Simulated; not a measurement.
According to the unnamed program at the PBE level (PAW), C in the graphite structure (P6_3/mmc) relaxes to a = 2.466 Å, c = 8.663 Å. C on 2b has 3 nearest neighbours from 1.42 Å (trigonal planar); C on 2c has 3 nearest neighbours from 1.42 Å (trigonal planar).

Electronic character: no gap, with almost no states at the Fermi level (zero-gap or semimetallic).

Measured, for comparison: c (Å) 6.670 [0 K or low temperature; as given in Kristian Berland, Øyvind Borck, Per Hyldgaard, Computer Physics Communications (2010), arXiv:1007.3305] against 8.663 (so far off that another phase or state, or a fault of the measured value, is possible). The calculation is for a static lattice.

The PBE relaxation kept the symmetry of its start. The volume lies over 15 % above that of the usual cell of this phase: another minimum, or an error of the functional. A crystal of weakly bound layers computed without a dispersion correction: the cell and the soft elastic constants depend strongly on that.

Potentials: the later of the program's two PAW sets.
